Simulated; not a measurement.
# SO+ (quartet): correlated methods under varied settings at distance O1–S2 = 3.035 Å, part 2 of 2

Gaussian basis; the settings change from run to run. Earlier steps stand in the parts before.

## (9) MRCISD+Q(relaxed)(5,6)/6-31G

Contents of in.yaml:

```yaml
crystal:
  periodic: [false, false, false]
  atoms:
    - {symbol: O, position_ang: [0.000000, 0.000000, 0.000000]}
    - {symbol: S, position_ang: [0.000000, 0.000000, 3.035000]}
basis:
  gaussian: {orbitals: 6-31G}
total_charge: 1
magnetization: {spin_polarized: false, initial_magnetization: 3}
correlation: {method: fic_mrcisd_q_relaxed, electrons: outside_noble_gas, active_space: {window: {electrons: 5, orbitals: 6}, states: [{multiplicity: 4, weights: [1, 1, 1, 1]}]}}
```

Launch:

```console
$ dft run in.yaml --threads 1 --pin off --events-out ev --progress --plain --max-ram 2393MiB
```

Log:

```text
Functional definition: HF
  name "HF"
  cite "Fock, Z. Phys. 61, 126 (1930) doi:10.1007/BF01340294"
  parent pbe
  exchange = exact_x
  correlation = 0
365 factors; integrals over basis functions are off by at most 4.6e-8 eV
mean field evaluation 1: about -12821.5502 eV, gradient 5.1e1 eV
mean field evaluation 2: about -12821.5587 eV, gradient 5.1e1 eV
mean field evaluation 4: about -12838.0064 eV, gradient 5.9e0 eV
mean field evaluation 8: about -12838.2816 eV, gradient 7.1e-1 eV
mean field evaluation 16: about -12838.2900 eV, gradient 2.0e-6 eV
mean field evaluation 32: about -12838.5077 eV, gradient 7.0e-1 eV
mean field evaluation 64: about -12836.6982 eV, gradient 2.4e1 eV
mean field evaluation 96: about -12838.3477 eV, gradient 5.6e-1 eV
mean field evaluation 128: about -12838.2797 eV, gradient 1.1e-5 eV
mean field evaluation 160: about -12838.2930 eV, gradient 2.5e-1 eV
mean field evaluation 192: about -12838.5222 eV, gradient 1.3e-4 eV
mean field evaluation 224: about -12838.5949 eV, gradient 1.2e0 eV
mean field evaluation 256: about -12838.6754 eV, gradient 7.3e-1 eV
mean field evaluation 288: about -12838.2739 eV, gradient 5.3e-1 eV
mean field evaluation 320: about -12838.3265 eV, gradient 8.6e-7 eV
mean field evaluation 352: about -12838.3249 eV, gradient 2.2e-1 eV
mean field evaluation 384: about -12838.3045 eV, gradient 6.3e-1 eV
mean field evaluation 416: about -12838.3050 eV, gradient 3.0e-3 eV
mean field evaluation 448: about -12836.6995 eV, gradient 9.9e0 eV
mean field -12838.72100321 eV, -471.8142944703 hartree, gradient 9.0e-6 eV, S^2 3.750000; 29 other end points of the search recorded, 0 dependent functions left out
[... 1 line left out ...]
state -12841.62007805 eV, -471.9208335057 hartree
state -12839.49416918 eV, -471.8427077958 hartree
state -12839.38723522 eV, -471.8387780452 hartree
state -12839.28489522 eV, -471.8350171196 hartree
contracted CI cycle   1: correlation 0.00000000 eV, 0.0000000000 hartree, residual 1.26e1 eV
contracted CI cycle   2: correlation -1.87701575 eV, -0.0689790565 hartree, residual 1.95e0 eV
contracted CI cycle   3: correlation -1.94491527 eV, -0.0714743178 hartree, residual 5.13e-1 eV
contracted CI cycle   4: correlation -1.95081908 eV, -0.0716912790 hartree, residual 1.92e-1 eV
contracted CI cycle   5: correlation -1.95227957 eV, -0.0717449509 hartree, residual 1.23e-1 eV
contracted CI cycle   6: correlation -1.95267012 eV, -0.0717593032 hartree, residual 7.91e-2 eV
contracted CI cycle   7: correlation -1.95279671 eV, -0.0717639554 hartree, residual 3.30e-2 eV
contracted CI cycle   8: correlation -1.95281863 eV, -0.0717647611 hartree, residual 1.35e-2 eV
contracted CI cycle   9: correlation -1.95282400 eV, -0.0717649582 hartree, residual 6.92e-3 eV
contracted CI cycle  10: correlation -1.95282539 eV, -0.0717650095 hartree, residual 4.66e-3 eV
contracted CI cycle  11: correlation -1.95282616 eV, -0.0717650377 hartree, residual 3.48e-3 eV
contracted CI cycle  12: correlation -1.95282653 eV, -0.0717650512 hartree, residual 1.62e-3 eV
state -12841.62007805 eV, -471.9208335057 hartree; corrected -12843.63219184 eV, -471.9947773234 hartree
contracted CI cycle   1: correlation 0.00000000 eV, 0.0000000000 hartree, residual 1.23e1 eV
contracted CI cycle   2: correlation -1.77171671 eV, -0.0651093881 hartree, residual 1.81e0 eV
contracted CI cycle   3: correlation -1.82595126 eV, -0.0671024712 hartree, residual 5.50e-1 eV
contracted CI cycle   4: correlation -1.83187343 eV, -0.0673201068 hartree, residual 2.16e-1 eV
contracted CI cycle   5: correlation -1.83308820 eV, -0.0673647487 hartree, residual 1.58e-1 eV
contracted CI cycle   6: correlation -1.83373410 eV, -0.0673884851 hartree, residual 1.03e-1 eV
contracted CI cycle   7: correlation -1.83396233 eV, -0.0673968725 hartree, residual 5.97e-2 eV
contracted CI cycle   8: correlation -1.83405200 eV, -0.0674001680 hartree, residual 3.66e-2 eV
contracted CI cycle   9: correlation -1.83409673 eV, -0.0674018115 hartree, residual 2.70e-2 eV
[... 343 lines left out ...]
contracted CI cycle   7: correlation -2.42005580 eV, -0.0889354103 hartree, residual 3.15e-1 eV
contracted CI cycle   8: correlation -2.42200540 eV, -0.0890070568 hartree, residual 1.12e-1 eV
contracted CI cycle   9: correlation -2.42230182 eV, -0.0890179499 hartree, residual 6.80e-2 eV
contracted CI cycle  10: correlation -2.42241824 eV, -0.0890222285 hartree, residual 3.74e-2 eV
contracted CI cycle  11: correlation -2.42246681 eV, -0.0890240131 hartree, residual 2.59e-2 eV
contracted CI cycle  12: correlation -2.42248998 eV, -0.0890248648 hartree, residual 1.84e-2 eV
contracted CI cycle  13: correlation -2.42250428 eV, -0.0890253904 hartree, residual 1.54e-2 eV
contracted CI cycle  14: correlation -2.42251066 eV, -0.0890256248 hartree, residual 9.00e-3 eV
contracted CI cycle  15: correlation -2.42251377 eV, -0.0890257390 hartree, residual 7.67e-3 eV
contracted CI cycle  16: correlation -2.42251603 eV, -0.0890258220 hartree, residual 7.07e-3 eV
contracted CI cycle  17: correlation -2.42251794 eV, -0.0890258924 hartree, residual 6.13e-3 eV
contracted CI cycle  18: correlation -2.42251959 eV, -0.0890259528 hartree, residual 5.67e-3 eV
contracted CI cycle  19: correlation -2.42252078 eV, -0.0890259966 hartree, residual 4.25e-3 eV
contracted CI cycle  20: correlation -2.42252120 eV, -0.0890260119 hartree, residual 1.90e-3 eV
contracted CI cycle  21: correlation -2.42252130 eV, -0.0890260158 hartree, residual 1.30e-3 eV
contracted CI cycle  22: correlation -2.42252136 eV, -0.0890260181 hartree, residual 1.07e-3 eV
contracted CI cycle  23: correlation -2.42252141 eV, -0.0890260196 hartree, residual 7.94e-4 eV
contracted CI cycle  24: correlation -2.42252142 eV, -0.0890260202 hartree, residual 3.90e-4 eV
state -12838.30437136 eV, -471.7989835323 hartree; corrected -12840.91511933 eV, -471.8949267507 hartree
contracted CI cycle   1: correlation 0.00000000 eV, 0.0000000000 hartree, residual 1.30e1 eV
contracted CI cycle   2: correlation -2.22954295 eV, -0.0819341923 hartree, residual 2.61e0 eV
contracted CI cycle   3: correlation -2.36388706 eV, -0.0868712472 hartree, residual 7.38e-1 eV
contracted CI cycle   4: correlation -2.37878558 eV, -0.0874187578 hartree, residual 4.70e-1 eV
contracted CI cycle   5: correlation -2.39094073 eV, -0.0878654511 hartree, residual 5.85e-1 eV
contracted CI cycle   6: correlation -2.41068720 eV, -0.0885911205 hartree, residual 6.25e-1 eV
contracted CI cycle   7: correlation -2.41805499 eV, -0.0888618819 hartree, residual 3.12e-1 eV
contracted CI cycle   8: correlation -2.41979514 eV, -0.0889258312 hartree, residual 1.01e-1 eV
contracted CI cycle   9: correlation -2.42001217 eV, -0.0889338071 hartree, residual 4.51e-2 eV
contracted CI cycle  10: correlation -2.42012721 eV, -0.0889380346 hartree, residual 4.66e-2 eV
contracted CI cycle  11: correlation -2.42037726 eV, -0.0889472238 hartree, residual 1.04e-1 eV
contracted CI cycle  12: correlation -2.41697835 eV, -0.0888223160 hartree, residual 6.47e-1 eV
contracted CI cycle  13: correlation -2.41953921 eV, -0.0889164260 hartree, residual 7.95e-2 eV
contracted CI cycle  14: correlation -2.41976027 eV, -0.0889245497 hartree, residual 6.34e-2 eV
contracted CI cycle  15: correlation -2.41990026 eV, -0.0889296944 hartree, residual 4.65e-2 eV
contracted CI cycle  16: correlation -2.41994708 eV, -0.0889314149 hartree, residual 2.67e-2 eV
contracted CI cycle  17: correlation -2.41995960 eV, -0.0889318750 hartree, residual 8.41e-3 eV
contracted CI cycle  18: correlation -2.41996164 eV, -0.0889319498 hartree, residual 4.32e-3 eV
contracted CI cycle  19: correlation -2.41996274 eV, -0.0889319905 hartree, residual 4.60e-3 eV
contracted CI cycle  20: correlation -2.41996381 eV, -0.0889320297 hartree, residual 4.27e-3 eV
contracted CI cycle  21: correlation -2.41996605 eV, -0.0889321122 hartree, residual 1.07e-2 eV
contracted CI cycle  22: correlation -2.41995737 eV, -0.0889317929 hartree, residual 1.63e-2 eV
contracted CI cycle  23: correlation -2.41996083 eV, -0.0889319204 hartree, residual 4.28e-3 eV
contracted CI cycle  24: correlation -2.41996131 eV, -0.0889319378 hartree, residual 2.50e-3 eV
contracted CI cycle  25: correlation -2.41996145 eV, -0.0889319428 hartree, residual 1.13e-3 eV
state -12838.28773975 eV, -471.7983723317 hartree; corrected -12840.89681949 eV, -471.8942542439 hartree
state -12841.62007805 eV, -471.9208335057 hartree; corrected -12843.63219184 eV, -471.9947773234 hartree
state -12839.49416918 eV, -471.8427077958 hartree; corrected -12841.37637184 eV, -471.9118774677 hartree
state -12839.38723522 eV, -471.8387780452 hartree; corrected -12841.37565050 eV, -471.9118509588 hartree
state -12839.28489522 eV, -471.8350171196 hartree; corrected -12841.50958203 eV, -471.9167728518 hartree
the orbitals are reached from a further start. From the first start the search ends at -12839.92705539 eV, -471.8586160704 hartree
Total energy: -12841.97344905 eV, -471.9338196504 hartree
```

It took 18 s on 1 thread of Arm Neoverse V1, shared host.

From the report: 55 determinants; active occupations (of the averaged states) 1.07, 1.02, 1.00, 0.97, 0.94, 0.00.

## (10) CCSD(T) on UHF/def2-mTZVP

Contents of in.yaml:

```yaml
crystal:
  periodic: [false, false, false]
  atoms:
    - {symbol: O, position_ang: [0.000000, 0.000000, 0.000000]}
    - {symbol: S, position_ang: [0.000000, 0.000000, 3.035000]}
basis:
  gaussian: {orbitals: def2-mTZVP, fitting: {mean_field: def2-universal-jkfit}}
total_charge: 1
magnetization: {spin_polarized: true, initial_magnetization: 3}
correlation: {method: ccsd_t, electrons: outside_noble_gas}
scf: {omitted_lower_state_checks: [cluster_reference]}
```

Same command.

Log, shortened:

```text
Functional definition: HF
  name "HF"
  cite "Fock, Z. Phys. 61, 126 (1930) doi:10.1007/BF01340294"
  parent pbe
[...]
205 factors; integrals over basis functions are off by at most 8.9e-1 eV
[...]
mean field -12842.25202693 eV, -471.9440571987 hartree, gradient 2.2e-6 eV, S^2 4.757838; 24 other end points of the search recorded, 0 dependent functions left out
6 core orbitals not correlated: weight in the atoms' cores, before any rotation towards them, 1.000 or more for the frozen orbitals, at most 0.000 for the correlated occupied ones
reference -12842.25202693 eV, -471.9440571987 hartree; 7, 4 occupied and 33, 36 virtual orbitals, 205 factors
second order -4.99375804 eV of doubles, -0.00000000 eV of singles
cycle   1  -5.74328056 eV  change   -7.5e-1 eV  update   5.9e-2
[...]
cycle  22  -6.34312551 eV  change    2.4e-6 eV  update   4.0e-6
perturbative correction -0.35028028 eV, -0.0128725630 hartree
WARN: the results are in doubt because among natural orbitals the method converges to other amplitudes
Total energy: -12848.94543273 eV, -472.1900353248 hartree
In doubt: among natural orbitals the method converges to other amplitudes
Checks for a lower state left out: cluster_reference
```

Run time: 4.5 s. Hardware: 1 thread of Arm Neoverse V1, shared host.

From the report: ⟨S²⟩ of the determinant 4.758 (pure quartet: 3.75); correlation -6.6934 eV; T1 0.012; largest double amplitude 0.25. The determinant of CCSD(T) (⟨S²⟩ 4.76) is far from a pure spin state, so its energy mixes those of several spin states; high orders of coupled cluster remove much of that, low ones don't. The program marks this result as in doubt; its last lines say why.

## (11) All runs side by side

Where basis and cores are those of an earlier FCI/6-31G run (-12843.6433 eV), and the records show the same count of frozen orbitals and kind of state, the miss against it is given; a blank cell means that this couldn't be shown. † marks a result that the program doubts.

```
                                                level         correlated  functions  energy (eV)  from FCI (meV)    time
       NEVPT4(SD)(7,6)/6-31G (mean of several states)  outside noble gas         22  -12843.4247                   2.2 s
                                      CISD/def2-mTZVP  outside noble gas         46  -12846.4768                    14 s
                                 CCSD on UHF/STO-3G †  outside noble gas         14  -12697.6393                  0.15 s
                                       HF (UHF)/6-31G                            22  -12840.5196          3123.6   1.1 s
                                 BCCD on UHF/6-31G* †            valence         34  -12846.5910                    19 s
               BCCD(T)/def2-SVP (on B3LYP orbitals) †  outside noble gas         32  -12842.5541                   8.5 s
                                  HF (ROHF)/6-31++G**                            42  -12838.8542                   2.3 s
MRCISD+Q(relaxed)(5,6)/6-31G (mean of several states)  outside noble gas         22  -12841.9734                    18 s
                          CCSD(T) on UHF/def2-mTZVP †  outside noble gas         46  -12848.9454                   4.5 s
```

## (12) Results

This closing draws on all 2 parts.

| quantity | value |
| --- | --- |
| runs | 9 |
| quickest | CCSD on UHF/STO-3G †, 0.15 s |
| slowest | BCCD on UHF/6-31G* †, 19 s |

**Reading.** Total energies in different bases, with other cores or another treatment of relativity can't be set against each other. BCCD on UHF/6-31G* † took 127 times as long as CCSD on UHF/STO-3G †; the jobs differ in more than the method. Hartree-Fock, CASSCF and CASCI lack dynamic correlation by design.
